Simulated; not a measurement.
## Equilibrium lattice constant a of some phosphides, arsenides and antimonides

Method: PBE-D4 (plane waves, PAW). References are measured values corrected to a static lattice or taken at low temperature (these still hold zero-point motion).

Values in Å.

```csv
solid,reference,PBE-D4,error (%)
zinc-blende AlAs,5.649,5.664,+0.27
zinc-blende InAs,6.047,6.107,+0.99
zinc-blende InP,5.858,5.891,+0.56
zinc-blende AlP,5.451,5.452,+0.02
zinc-blende BP,4.525,4.504,-0.46
zinc-blende GaAs,5.64,5.661,+0.37
zinc-blende GaP,5.439,5.433,-0.11
zinc-blende InSb,6.468,6.539,+1.10
```

Over these 8 solids the mean error is +0.34 %, the mean absolute error 0.49 % (median 0.42 %), and the worst case zinc-blende InSb at +1.10 %; the value is above the reference in 6 of 8 cases.

All these references are brought to a static lattice.

Spin–orbit coupling is left out, also for the solids with elements from indium on (zinc-blende InAs, zinc-blende InP, zinc-blende InSb); its size isn't shown.

Differences are worked out from the printed values.

Caveats: the gap of the solid is closed in this run (zinc-blende InAs, zinc-blende InSb). The program's density-functional and Hartree–Fock values are scalar-relativistic unless marked +SOC, with PAW data made under PBE.

Not in this set, of the phosphides, arsenides and antimonides with a reference value in our tables and a result at some level: 14 for a reference at room or unstated temperature (zinc-blende BAs, chalcopyrite CdGeAs2, zinc-blende GaSb, anti-La2O3-type Mg3Sb2, NiAs-type MnAs and 9 more). These can be a level's worst cases. At least 3 more with a reference value are held back for tests. Layered and molecular crystals are counted apart.

References as tabulated in Mejia-Rodriguez and Trickey (2018), arXiv:1807.09216.
